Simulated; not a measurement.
# B₂H₂ (singlet): correlated methods under varied settings at distance B1–H3 = 1.199 Å

What do other methods and options give for B₂H₂ (singlet) at this geometry, and how long do they take?

Program: an electronic-structure code, Gaussian basis. Level of theory: the settings change from run to run. These are calculated values, not measurements.

18 further runs of the same task are left out: 17 that didn't finish, 1 set aside as unsound or not needed.

### 1 The system

The geometry derives from a PBE0/def2-TZVP stationary point (not a proven minimum). One bond is set to the value named and the two fragments are kept rigid.

4 atoms, charge 0, spin multiplicity 1.

Atoms are counted from 1 here; the program's logs count them from 0.

Bond lengths: B1–B2 1.762 Å, B1–H3 1.199 Å, B1–H4 1.199 Å. Angles: B2–B1–H3 121.3°, B2–B1–H4 121.3°, H3–B1–H4 117.3°.

Coordinates:

```xyz
4
B2H2
B     0.0000    0.0000    0.7529
B     0.0000    0.0000   -1.0096
H     0.0000    1.0240    1.3765
H     0.0000   -1.0240    1.3765
```

### 2 CCSD(T) on RHF/def2-SVP

Contents of in.yaml:

```yaml
crystal:
  periodic: [false, false, false]
  atoms:
    - {symbol: B, position_ang: [0.000000, 0.000000, 0.752901]}
    - {symbol: B, position_ang: [0.000000, 0.000000, -1.009563]}
    - {symbol: H, position_ang: [0.000000, 1.023985, 1.376457]}
    - {symbol: H, position_ang: [0.000000, -1.023985, 1.376457]}
basis:
  gaussian: {orbitals: def2-SVP}
magnetization: {spin_polarized: false}
correlation: {method: ccsd_t, electrons: valence}
```

The run is started by

```sh
$ dft run in.yaml --threads 1 --pin off --events-out ev --progress --plain --max-ram 2393MiB
```

Standard output:

```text
Functional definition: HF
  name "HF"
  cite "Fock, Z. Phys. 61, 126 (1930) doi:10.1007/BF01340294"
  parent pbe
  exchange = exact_x
  correlation = 0
393 factors; integrals over basis functions are off by at most 1.5e-3 eV
mean field evaluation 1: about -1368.2282 eV, gradient 1.1e1 eV
mean field evaluation 2: about -1368.2287 eV, gradient 1.1e1 eV
mean field evaluation 4: about -1368.9897 eV, gradient 5.7e-1 eV
mean field evaluation 8: about -1368.9927 eV, gradient 4.5e-4 eV
mean field evaluation 16: about -1362.2005 eV, gradient 2.4e1 eV
mean field evaluation 32: about -1366.1891 eV, gradient 2.8e-3 eV
mean field evaluation 64: about -1366.1865 eV, gradient 2.3e-4 eV
mean field -1368.99273135 eV, -50.3095549403 hartree, gradient 3.7e-6 eV, S^2 0.000000; 4 other end points of the search recorded, 0 dependent functions left out; unrestricted orbitals would lower it
determinant -1368.99273135 eV, -50.3095549403 hartree, with singles and doubles -1373.69455464 eV, -50.4823437593 hartree
determinant -1366.18651100 eV, -50.2064282447 hartree, with singles and doubles -1371.52481507 eV, -50.4026073009 hartree
2 core orbitals not correlated: weight in the atoms' cores, before any rotation towards them, 1.000 or more for the frozen orbitals, at most 0.000 for the correlated occupied ones
reference -1368.99273135 eV, -50.3095549403 hartree; 4, 4 occupied and 32, 32 virtual orbitals, 393 factors
second order -3.56664656 eV of doubles, -0.00000000 eV of singles
cycle   1  -4.70211922 eV  change   -3.0e-4 eV  update   2.2e-3
cycle   2  -4.70299740 eV  change   -8.8e-4 eV  update   1.8e-3
cycle   3  -4.70338469 eV  change   -3.9e-4 eV  update   9.9e-4
cycle   4  -4.70344462 eV  change   -6.0e-5 eV  update   4.6e-4
cycle   5  -4.70400900 eV  change   -5.6e-4 eV  update   1.2e-4
cycle   6  -4.70423597 eV  change   -2.3e-4 eV  update   3.4e-5
cycle   7  -4.70427034 eV  change   -3.4e-5 eV  update   1.2e-5
cycle   8  -4.70426884 eV  change    1.5e-6 eV  update   5.9e-6
perturbative correction -0.11114532 eV, -0.0040845153 hartree
Total energy: -1373.80814551 eV, -50.4865181467 hartree
```

Run time: 0.94 s. Hardware: 1 thread of Arm Neoverse N1, shared host.

From the report: correlation -4.8154 eV; T1 0.013; largest double amplitude 0.11.

### 3 NEVPT4(SD)(8,6)/STO-3G

in.yaml: that of step 2 with these lines changed.

```diff
@@ -8,4 +8,4 @@
 basis:
-  gaussian: {orbitals: def2-SVP}
-magnetization: {spin_polarized: false}
-correlation: {method: ccsd_t, electrons: valence}
+  gaussian: {orbitals: STO-3G}
+correlation: {method: fic_nevpt4_sd, electrons: outside_noble_gas, active_space: {window: {electrons: 8, orbitals: 6}}}
+scf: {lower_state_search: off}
```

Same command.

Standard output:

```text
Functional definition: HF
  name "HF"
  cite "Fock, Z. Phys. 61, 126 (1930) doi:10.1007/BF01340294"
  parent pbe
  exchange = exact_x
  correlation = 0
these checks for a lower state are left out or cut short: stability, starts, cluster_reference, orbital_swaps, neighbouring_geometries, increment
153 factors; integrals over basis functions are off by at most 1.4e-4 eV
mean field evaluation 1: about -1350.9920 eV, gradient 1.1e1 eV
mean field evaluation 2: about -1351.0012 eV, gradient 1.1e1 eV
mean field evaluation 4: about -1351.7002 eV, gradient 1.9e-1 eV
mean field evaluation 8: about -1351.6995 eV, gradient 2.3e-4 eV
mean field -1351.69953703 eV, -49.6740417709 hartree, gradient 4.7e-7 eV, S^2 0.000000; 0 other end points of the search recorded, 0 dependent functions left out
reference -1351.69953703 eV, -49.6740417709 hartree; 6, 6 occupied and 6, 6 virtual orbitals, 153 factors
state -1352.79442241 eV, -49.7142780665 hartree
state -1352.79442241 eV, -49.7142780665 hartree; corrected -1354.18982353 eV, -49.7655581118 hartree
Total energy: -1354.18982353 eV, -49.7655581118 hartree
Checks for a lower state left out: stability, starts, cluster_reference, orbital_swaps, neighbouring_geometries, increment
```

Run time: 0.61 s. Hardware: 1 thread of Arm Neoverse N1, shared host.

From the report: 65 determinants; active occupations 2.00, 2.00, 2.00, 1.85, 0.08, 0.07.

### 4 BCCD(T) on RHF/def2-mTZVP

Contents of in.yaml:

```yaml
crystal:
  periodic: [false, false, false]
  atoms:
    - {symbol: B, position_ang: [0.000000, 0.000000, 0.752901]}
    - {symbol: B, position_ang: [0.000000, 0.000000, -1.009563]}
    - {symbol: H, position_ang: [0.000000, 1.023985, 1.376457]}
    - {symbol: H, position_ang: [0.000000, -1.023985, 1.376457]}
basis:
  gaussian: {orbitals: def2-mTZVP, fitting: {mean_field: def2-universal-jkfit}}
magnetization: {spin_polarized: false}
correlation: {method: bccd_t, electrons: outside_noble_gas, diis_vectors: 12}
scf: {omitted_lower_state_checks: [cluster_reference]}
output: {forces: true}
```

Launched as before.

Standard output:

```text
Functional definition: HF
  name "HF"
  cite "Fock, Z. Phys. 61, 126 (1930) doi:10.1007/BF01340294"
  parent pbe
  exchange = exact_x
  correlation = 0
these checks for a lower state are left out or cut short: cluster_reference
186 factors; integrals over basis functions are off by at most 4.2e-1 eV
mean field evaluation 1: about -1369.5880 eV, gradient 1.2e1 eV
mean field evaluation 2: about -1370.3362 eV, gradient 3.8e0 eV
mean field evaluation 4: about -1370.4452 eV, gradient 2.1e-1 eV
mean field evaluation 8: about -1367.2493 eV, gradient 7.5e0 eV
mean field evaluation 16: about -1370.4387 eV, gradient 6.2e-1 eV
mean field -1370.44568557 eV, -50.3629500232 hartree, gradient 1.7e-6 eV, S^2 0.000000; 4 other end points of the search recorded, 0 dependent functions left out; unrestricted orbitals would lower it
2 core orbitals not correlated: weight in the atoms' cores, before any rotation towards them, 1.000 or more for the frozen orbitals, at most 0.000 for the correlated occupied ones
reference -1370.44568557 eV, -50.3629500232 hartree; 4, 4 occupied and 38, 38 virtual orbitals, 186 factors
second order -3.28216854 eV of doubles, -0.00000000 eV of singles
cycle   1  -3.92543667 eV  change   -6.4e-1 eV  update   7.5e-2
cycle   2  -4.24897166 eV  change   -3.2e-1 eV  update   3.6e-2
cycle   3  -4.28030730 eV  change   -3.1e-2 eV  update   1.4e-2
cycle   4  -4.28180089 eV  change   -1.5e-3 eV  update   6.9e-3
cycle   5  -4.28450613 eV  change   -2.7e-3 eV  update   3.9e-3
cycle   6  -4.28589155 eV  change   -1.4e-3 eV  update   2.2e-3
cycle   7  -4.28648304 eV  change   -5.9e-4 eV  update   1.1e-3
cycle   8  -4.28702883 eV  change   -5.5e-4 eV  update   4.7e-4
cycle   9  -4.28679765 eV  change    2.3e-4 eV  update   1.7e-4
cycle  10  -4.28679189 eV  change    5.8e-6 eV  update   7.0e-5
cycle  11  -4.28683710 eV  change   -4.5e-5 eV  update   2.5e-5
cycle  12  -4.28682522 eV  change    1.2e-5 eV  update   9.8e-6
cycle  13  -4.28682132 eV  change    3.9e-6 eV  update   4.3e-6
cycle  14  -4.28682414 eV  change   -2.8e-6 eV  update   1.5e-6
cycle  15  -4.28682407 eV  change    6.9e-8 eV  update   5.1e-7
perturbative correction -0.11965052 eV, -0.0043970753 hartree
the calculation of the forces begins
Total energy: -1374.85216015 eV, -50.5248849773 hartree
Atom 0 at     0.000000     0.000000     0.752901 Å, force     0.000000     0.000000    -0.115605 eV/Å
Atom 1 at     0.000000     0.000000    -1.009563 Å, force    -0.000000    -0.000000     0.208964 eV/Å
Atom 2 at     0.000000     1.023985     1.376457 Å, force    -0.000000    -0.080154    -0.046679 eV/Å
Atom 3 at     0.000000    -1.023985     1.376457 Å, force    -0.000000     0.080154    -0.046679 eV/Å
Dipole moment:    -0.000000    -0.000000     0.381558 e Å
Checks for a lower state left out: cluster_reference
```

It took 1.7 s on 1 thread of Arm Neoverse N1, shared host.

From the report: correlation -4.4065 eV; largest double amplitude 0.09.

### 5 The runs in one table

| level | correlated | functions | energy (eV) | time |
| --- | --- | --- | --- | --- |
| CCSD(T) on RHF/def2-SVP | valence | 38 | -1373.8081 | 0.94 s |
| NEVPT4(SD)(8,6)/STO-3G | outside noble gas | 12 | -1354.1898 | 0.61 s |
| BCCD(T) on RHF/def2-mTZVP | outside noble gas | 44 | -1374.8522 | 1.7 s |

### 6 Summary of results

| quantity | value |
| --- | --- |
| runs | 3 |
| quickest | NEVPT4(SD)(8,6)/STO-3G, 0.61 s |
| slowest | BCCD(T) on RHF/def2-mTZVP, 1.7 s |

What this shows: Total energies in different bases, with other cores or another treatment of relativity can't be set against each other. BCCD(T) on RHF/def2-mTZVP took 3 times as long as NEVPT4(SD)(8,6)/STO-3G; the jobs differ in more than the method.
